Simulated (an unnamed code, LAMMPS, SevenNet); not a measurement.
# fcc Pd, elastic constant C12

Reference value: 176 GPa (measured, 0 K, extrapolated to 0 K; zero-point effects included; as tabulated in Malica and Corso (2021), arXiv:2109.00459).

| level (code) | value (GPa) | cell (Å³/atom) |
|---|---|---|
| Lennard-Jones jacobson2022 (LAMMPS) | 278 | 14.59 |
| MEAM library.meam-Pd (LAMMPS) | 176 | 14.72 |
| SevenNet-0 (SevenNet) | 150 | 15.47 |
| SevenNet-l3i5 (SevenNet) | … | 15.46 |
| LDA (unnamed code) | 205 | 14.15 |
| PBE (unnamed code) | … | 15.33 |
| PBEsol (unnamed code) | 184 | 14.55 |
| r²SCAN (unnamed code) | 170 | 14.93 |

Task: Some entries are withheld; supply them.

Result: 
- SevenNet-l3i5 (SevenNet), value (GPa): 147
- PBE (unnamed code), value (GPa): 152

Differences against the reference: Lennard-Jones jacobson2022 +58 %, MEAM library.meam-Pd 0.0 %, SevenNet-0 -14.8 %, SevenNet-l3i5 -16.5 %, LDA +16.5 %, PBE -13.6 %, PBEsol +4.5 %, r²SCAN -3.4 %.

Leaving aside Lennard-Jones jacobson2022, MEAM library.meam-Pd, which can be fitted to such values or carry a doubt: Nearest, and too close to rank with a margin of 3.3 % (twice that across the reference) picked here for doubts on the reference and the settings, and for temperature and zero-point motion: r²SCAN (-3.4 %), PBEsol (+4.5 %). Farthest off: SevenNet-l3i5 (-16.5 %), LDA (+16.5 %). Within 5 %: PBEsol, r²SCAN.

The measured value isn't corrected to a static lattice, so vibrations enter the comparison.  Each level is taken at its own relaxed cell. Cutoffs differ between the levels. The unnamed code's density-functional and Hartree–Fock values are scalar-relativistic unless marked +SOC, with PAW data made under PBE.

Empirical potentials (Lennard-Jones jacobson2022, MEAM library.meam-Pd) are fitted to chosen data, which need not cover the solid at hand: agreement can be built in, and what lay outside the fit can be far off. Machine-learned potentials (SevenNet-0, SevenNet-l3i5) are trained on DFT data, which may include these solids.

Differences are worked out from the printed values.
